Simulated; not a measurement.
**BN (triplet): correlated methods under varied settings at distance B1–N2 = 2.839 Å**

What do other methods and options give for BN (triplet) at this geometry, and how long do they take?

Computed with an electronic-structure code, Gaussian basis. Level: the settings change from run to run.

12 further runs of the same task are left out: 11 that didn't finish, 1 set aside as unsound or not needed.

### 1 The geometry

The geometry derives from a PBE0/def2-TZVP stationary point (not a proven minimum). One bond is set to the value named and the two fragments are kept rigid.

2 atoms, charge 0, spin multiplicity 3.

Atoms are counted from 1 here; the program's logs count them from 0.

No contacts short enough for the rule that draws bonds.

### 2 BCCD on UHF/6-31G

in.yaml

```yaml
crystal:
  periodic: [false, false, false]
  atoms:
    - {symbol: B, position_ang: [0.000000, 0.000000, 0.000000]}
    - {symbol: N, position_ang: [0.000000, 0.000000, 2.839000]}
basis:
  gaussian: {orbitals: 6-31G}
magnetization: {spin_polarized: true, initial_magnetization: 2}
correlation: {method: bccd, electrons: outside_noble_gas}
```

Run with:

```console
$ dft run in.yaml --threads 1 --pin off --events-out ev --progress --plain --max-ram 2393MiB
```

The log of the run, cut to the lines that bear on the results:

```text
Functional definition: HF
  name "HF"
  cite "Fock, Z. Phys. 61, 126 (1930) doi:10.1007/BF01340294"
  parent pbe
[...]
258 factors; integrals over basis functions are off by at most 2.1e-4 eV
[...]
mean field -2147.06061369 eV, -78.9030222232 hartree, gradient 2.8e-6 eV, S^2 2.932930; 15 other end points of the search recorded, 0 dependent functions left out
determinant -2147.06061369 eV, -78.9030222232 hartree, with singles and doubles -2149.26935946 eV, -78.9841921331 hartree
determinant -2147.04914559 eV, -78.9026007783 hartree, with singles and doubles -2149.15182593 eV, -78.9798728555 hartree
determinant -2145.19748959 eV, -78.8345536755 hartree, with singles and doubles -2148.46151125 eV, -78.9545042588 hartree
determinant -2145.09384645 eV, -78.8307448603 hartree, with singles and doubles -2147.98682508 eV, -78.9370598640 hartree
determinant -2145.06702716 eV, -78.8297592694 hartree, with singles and doubles -2148.07341082 eV, -78.9402418313 hartree
determinant -2145.05835193 eV, -78.8294404605 hartree, with singles and doubles -2147.95731902 eV, -78.9359755363 hartree
determinant -2144.76117166 eV, -78.8185192873 hartree, with singles and doubles -2146.29640626 eV, -78.8749381180 hartree
determinant -2147.06061369 eV, -78.9030222232 hartree, with singles and doubles -2149.31055761 eV, -78.9857061373 hartree
determinant -2147.04914559 eV, -78.9026007783 hartree, with singles and doubles -2149.15207962 eV, -78.9798821786 hartree
2 core orbitals not correlated: weight in the atoms' cores, before any rotation towards them, 1.000 or more for the frozen orbitals, at most 0.000 for the correlated occupied ones
reference -2147.06061369 eV, -78.9030222232 hartree; 5, 3 occupied and 11, 13 virtual orbitals, 258 factors
second order -1.42468696 eV of doubles, -0.00000000 eV of singles
cycle   1  -2.25585438 eV  change   -5.9e-3 eV  update   2.2e-2
[...]
cycle  18  -2.24501681 eV  change   -4.8e-6 eV  update   2.4e-6
Total energy: -2149.30563050 eV, -78.9855250691 hartree
```

Run time: 0.99 s. Hardware: 1 thread of Arm Neoverse V2, shared host.

From the report: ⟨S²⟩ of the determinant 2.933 (pure triplet: 2.00); correlation -2.2450 eV; largest double amplitude 0.16. The determinant is far from a pure spin state, so its energy mixes those of several spin states (harmless only where they are near-degenerate, as at dissociation).

### 3 NEVPT2(6,5)/6-31++G**

in.yaml

```yaml
crystal:
  periodic: [false, false, false]
  atoms:
    - {symbol: B, position_ang: [0.000000, 0.000000, 0.000000]}
    - {symbol: N, position_ang: [0.000000, 0.000000, 2.839000]}
basis:
  gaussian: {orbitals: "6-31++G**"}
magnetization: {spin_polarized: false, initial_magnetization: 2}
correlation: {method: sc_nevpt2, electrons: all, active_space: {window: {electrons: 6, orbitals: 5}, states: [{multiplicity: 3, weights: [1, 1, 1, 1]}, {multiplicity: 5, weights: [1]}], root: 2}}
output: {forces: true}
```

Same command.

The log of the run, cut to the lines that bear on the results:

```text
Functional definition: HF
  name "HF"
  cite "Fock, Z. Phys. 61, 126 (1930) doi:10.1007/BF01340294"
  parent pbe
[...]
585 factors; integrals over basis functions are off by at most 2.4e-7 eV
[...]
mean field -2144.39038068 eV, -78.8048929698 hartree, gradient 8.8e-6 eV, S^2 2.000000; 12 other end points of the search recorded, 0 dependent functions left out
reference -2144.39038068 eV, -78.8048929698 hartree; 7, 5 occupied and 31, 33 virtual orbitals, 585 factors
state -2147.08179524 eV, -78.9038006306 hartree
state -2144.27791826 eV, -78.8007600523 hartree
state -2144.26975030 eV, -78.8004598854 hartree
state -2144.26664137 eV, -78.8003456343 hartree
state -2147.08179524 eV, -78.9038006306 hartree; corrected -2150.33000717 eV, -79.0231702174 hartree
state -2144.27791826 eV, -78.8007600523 hartree; corrected -2147.72083562 eV, -78.9272849316 hartree
[...]
state -2143.72413847 eV, -78.7804090204 hartree; corrected -2147.03397080 eV, -78.9020431150 hartree
state -2141.41011404 eV, -78.6953701909 hartree
state -2141.41011404 eV, -78.6953701909 hartree; corrected -2144.25090693 eV, -78.7997674043 hartree
state -2147.08179524 eV, -78.9038006306 hartree; corrected -2150.33000717 eV, -79.0231702174 hartree
state -2144.27791826 eV, -78.8007600523 hartree; corrected -2147.72083562 eV, -78.9272849316 hartree
state -2144.26975030 eV, -78.8004598854 hartree; corrected -2147.71055324 eV, -78.9269070611 hartree
state -2144.26664137 eV, -78.8003456343 hartree; corrected -2147.70869241 eV, -78.9268386767 hartree
state -2147.07498418 eV, -78.9035503288 hartree; corrected -2150.32525837 eV, -79.0229957022 hartree
[...]
Total energy: -2147.71055324 eV, -78.9269070611 hartree
Atom 0 at     0.000000     0.000000     0.000000 Å, force     0.000000    -0.000000     0.018522 eV/Å
Atom 1 at     0.000000     0.000000     2.839000 Å, force    -0.000000     0.000000    -0.018522 eV/Å
Dipole moment:    -0.000000    -0.000000     0.035318 e Å
```

Wall time 2.2 s (1 thread of Arm Neoverse V2, shared host).

From the report: 24 determinants; active occupations (of the averaged states) 2.00, 1.05, 1.01, 1.01, 0.93.

### 4 HF/def2-SVP

in.yaml

```yaml
crystal:
  periodic: [false, false, false]
  atoms:
    - {symbol: B, position_ang: [0.000000, 0.000000, 0.000000]}
    - {symbol: N, position_ang: [0.000000, 0.000000, 2.839000]}
basis:
  gaussian: {orbitals: def2-SVP}
magnetization: {spin_polarized: false, initial_magnetization: 2}
hamiltonian: {xc: hf}
output: {forces: true, orbitals: {seedname: orbitals}}
```

The command is unchanged.

The log of the run, cut to the lines that bear on the results:

```text
Functional definition: HF
  name "HF"
  cite "Fock, Z. Phys. 61, 126 (1930) doi:10.1007/BF01340294"
  parent pbe
[...]
284 factors; integrals over basis functions are off by at most 5.0e-4 eV
[...]
mean field -2142.12617549 eV, -78.7216849640 hartree, gradient 4.1e-5 eV, S^2 2.000000; 3 other end points of the search recorded, 0 dependent functions left out
[...]
reference -2142.12617549 eV, -78.7216849640 hartree; 7, 5 occupied and 21, 23 virtual orbitals, 284 factors
Total energy: -2142.12617549 eV, -78.7216849640 hartree
Atom 0 at     0.000000     0.000000     0.000000 Å, force     0.000000     0.000000     2.658638 eV/Å
Atom 1 at     0.000000     0.000000     2.839000 Å, force    -0.000000    -0.000000    -2.658638 eV/Å
Dipole moment:     0.000000    -0.000000    -0.760825 e Å
```

Wall time 0.27 s (1 thread of Arm Neoverse V2, shared host).

### 5 CCSD on ROHF/6-31++G**

in.yaml

```yaml
crystal:
  periodic: [false, false, false]
  atoms:
    - {symbol: B, position_ang: [0.000000, 0.000000, 0.000000]}
    - {symbol: N, position_ang: [0.000000, 0.000000, 2.839000]}
basis:
  gaussian: {orbitals: "6-31++G**"}
magnetization: {spin_polarized: false, initial_magnetization: 2}
correlation: {method: ccsd, electrons: all}
accuracy: high
scf: {omitted_lower_state_checks: [cluster_reference]}
```

Same command.

The log of the run, cut to the lines that bear on the results:

```text
Functional definition: HF
  name "HF"
  cite "Fock, Z. Phys. 61, 126 (1930) doi:10.1007/BF01340294"
  parent pbe
[...]
650 factors; integrals over basis functions are off by at most 2.7e-9 eV
[...]
mean field -2144.39038068 eV, -78.8048929698 hartree, gradient 7.7e-8 eV, S^2 2.000000; 12 other end points of the search recorded, 0 dependent functions left out
reference -2144.39038068 eV, -78.8048929698 hartree; 7, 5 occupied and 31, 33 virtual orbitals, 650 factors
second order -4.99666505 eV of doubles, -0.12754961 eV of singles
cycle   1  -5.77306361 eV  change   -6.4e-1 eV  update   1.7e-1
[...]
cycle  38  -7.05471115 eV  change   2.6e-10 eV  update  6.1e-10
WARN: these amplitudes may be one of several solutions (largest doubles amplitude 0.19, level shift 0.02 eV)
Total energy: -2151.44509182 eV, -79.0641488226 hartree
Checks for a lower state left out: cluster_reference
```

Wall time 2 s (1 thread of Arm Neoverse V2, shared host).

From the report: correlation -7.0547 eV; T1 0.148; largest double amplitude 0.19. The report flags that the cluster equations may have other roots.

### 6 The runs in one table

Where basis and cores are those of an earlier FCI/6-31G run (-2149.4074 eV), and the state is the same kind, the miss against it is given. † marks a result that the program doubts.

```tsv
level	correlated	functions	energy (eV)	from FCI (meV)	time
BCCD on UHF/6-31G	outside noble gas	18	-2149.3056	101.8	0.99 s
NEVPT2(6,5)/6-31++G** (excited root 2 of an average)	all	38	-2147.7106		2.2 s
HF/def2-SVP		28	-2142.1262		0.27 s
CCSD on ROHF/6-31++G** †	all	38	-2151.4451		2 s
```

### 7 Summary of results

| quantity | value |
| --- | --- |
| runs | 4 |
| quickest | HF/def2-SVP, 0.27 s |
| slowest | NEVPT2(6,5)/6-31++G** (excited root 2 of an average), 2.2 s |

In words: Total energies in different bases, with other cores or another treatment of relativity can't be set against each other. NEVPT2(6,5)/6-31++G** (excited root 2 of an average) took 8 times as long as HF/def2-SVP; the jobs differ in more than the method.
